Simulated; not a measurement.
**CF (quartet): trial inputs and their diagnosis at distance C1–F2 = 3.500 Å**

4 inputs are run for CF (quartet) as typed; the log has to tell whether the result can be used and what must change.

Computed with an electronic-structure code, Gaussian basis. Level: the settings change from run to run.

18 further runs of the same task are left out: 14 that didn't finish, 4 set aside as unsound or not needed.

## 1. The system

The geometry derives from a PBE0/def2-TZVP stationary point (not a proven minimum). One bond is set to the value named and the two fragments are kept rigid.

2 atoms, charge 0, spin multiplicity 4.

Atoms are counted from 1 here; the program's logs count them from 0.

No contacts short enough for the rule that draws bonds.

## 2. Try 1

Input file in.yaml:

```yaml
crystal:
  periodic: [false, false, false]
  atoms:
    - {symbol: C, position_ang: [0.000000, 0.000000, 0.000000]}
    - {symbol: F, position_ang: [0.000000, 0.000000, 3.500000]}
basis:
  gaussian: {orbitals: def2-mTZVP}
magnetization: {spin_polarized: false, initial_magnetization: 3}
hamiltonian: {xc: r2scan}
correlation: {method: sc_nevpt2, electrons: outside_noble_gas, active_space: {window: {electrons: 5, orbitals: 5}}}
```

Launch:

```console
$ dft run in.yaml --threads 1 --pin off --events-out ev --progress --plain --max-ram 2393MiB
```

What it wrote:

```text
Error: invalid value for `correlation.active_space`: it starts from restricted Hartree–Fock orbitals; set hamiltonian.xc: hf without magnetization.spin_polarized
```

Run time: 0.03 s. Hardware: 1 thread of Arm Neoverse V2, shared host.

**Diagnosis.** The run was refused. An active space is asked on a functional's orbitals. Fix: start from Hartree-Fock.

## 3. Try 2

Input file in.yaml:

```yaml
crystal:
  periodic: [false, false, false]
  atoms:
    - {symbol: C, position_ang: [0.000000, 0.000000, 0.000000]}
    - {symbol: F, position_ang: [0.000000, 0.000000, 3.500000]}
basis:
  gaussian: {orbitals: cc-pVDZ, point_charges: [{charge: -0.50, position_ang: [4.712, 0.389, -0.126]}]}
magnetization: {spin_polarized: false, initial_magnetization: 3}
hamiltonian: {xc: pbe}
correlation: {method: sc_nevpt2, electrons: outside_noble_gas, active_space: {window: {electrons: 5, orbitals: 5}}}
```

The command is unchanged.

What it wrote:

```text
Error: invalid value for `correlation.active_space`: it starts from restricted Hartree–Fock orbitals; set hamiltonian.xc: hf without magnetization.spin_polarized
```

Wall time 0.03 s (1 thread of Arm Neoverse V2, shared host).

**Diagnosis.** The run was refused. An active space is asked on a functional's orbitals. To mend it, start from Hartree-Fock.

## 4. Try 3

Input file in.yaml:

```yaml
crystal:
  periodic: [false, false, false]
  atoms:
    - {symbol: C, position_ang: [0.000000, 0.000000, 0.000000]}
    - {symbol: F, position_ang: [0.000000, 0.000000, 3.500000]}
basis:
  gaussian: {orbitals: 6-31G}
correlation: {method: sc_nevpt2, electrons: outside_noble_gas, active_space: {window: {electrons: 5, orbitals: 5}}}
magnetization: {spin_polarized: true, initial_magnetization: 3}
```

Same command.

What it wrote:

```text
Error: invalid value for `correlation.active_space`: it starts from restricted Hartree–Fock orbitals; set hamiltonian.xc: hf without magnetization.spin_polarized
```

It took 0.03 s on 1 thread of Arm Neoverse V2, shared host.

What is wrong: The run was refused. An active space is asked on unrestricted orbitals. To mend it, drop spin_polarized: true.

## 5. Try 4

Input file in.yaml:

```yaml
crystal:
  periodic: [false, false, false]
  atoms:
    - {symbol: C, position_ang: [0.000000, 0.000000, 0.000000]}
    - {symbol: F, position_ang: [0.000000, 0.000000, 3.500000]}
basis:
  gaussian: {orbitals: 6-31G}
magnetization: {spin_polarized: false, initial_magnetization: 3}
correlation: {active_space: {ras: {orbitals: [6, 3, 9], electrons: 16, max_holes: 2, max_particles: 2}, fixed_orbitals: true}}
```

The command is unchanged.

What it wrote:

```text
Functional definition: HF
  name "HF"
  cite "Fock, Z. Phys. 61, 126 (1930) doi:10.1007/BF01340294"
  parent pbe
  exchange = exact_x
  correlation = 0
202 factors; integrals over basis functions are off by at most 3.9e-4 eV
mean field evaluation 1: about -3728.4252 eV, gradient 8.7e0 eV
mean field evaluation 2: about -3728.4252 eV, gradient 8.7e0 eV
mean field evaluation 4: about -3728.9794 eV, gradient 9.3e-1 eV
mean field evaluation 8: about -3728.9831 eV, gradient 4.6e-4 eV
mean field evaluation 16: about -3728.9731 eV, gradient 5.3e-3 eV
mean field evaluation 32: about -3727.9653 eV, gradient 1.0e1 eV
mean field evaluation 64: about -3728.9829 eV, gradient 4.5e-2 eV
mean field evaluation 96: about -3728.9769 eV, gradient 1.1e-1 eV
mean field evaluation 128: about -3728.9696 eV, gradient 2.4e-1 eV
mean field evaluation 160: about -3728.9610 eV, gradient 1.5e-6 eV
mean field evaluation 192: about -3728.9639 eV, gradient 9.0e-2 eV
mean field evaluation 224: about -3728.9600 eV, gradient 3.1e-1 eV
mean field evaluation 256: about -3728.9716 eV, gradient 1.7e-1 eV
mean field -3728.98309237 eV, -137.0376010490 hartree, gradient 3.7e-6 eV, S^2 3.750000; 19 other end points of the search recorded, 0 dependent functions left out
reference -3728.98309237 eV, -137.0376010490 hartree; 9, 6 occupied and 9, 12 virtual orbitals, 202 factors
Error: 16 electrons in 18 orbitals form no window around the highest filled level of the reference
```

Wall time 0.3 s (1 thread of Arm Neoverse V2, shared host).

**Diagnosis.** The run stopped with an error. The electron count of the restricted space is wrong. Cure: count the correlated electrons again.

## 6. Summary

| try | level | ended | cause | time |
| --- | --- | --- | --- | --- |
| 1 | NEVPT2(5,5)/def2-mTZVP | refused | an active space is asked on a functional's orbitals | 0.03 s |
| 2 | NEVPT2(5,5)/cc-pVDZ | refused | an active space is asked on a functional's orbitals | 0.03 s |
| 3 | NEVPT2(5,5)/6-31G | refused | an active space is asked on unrestricted orbitals | 0.03 s |
| 4 | CISD/6-31G | stopped by an error | the electron count of the restricted space is wrong | 0.3 s |

3 refused, 1 stopped by an error.
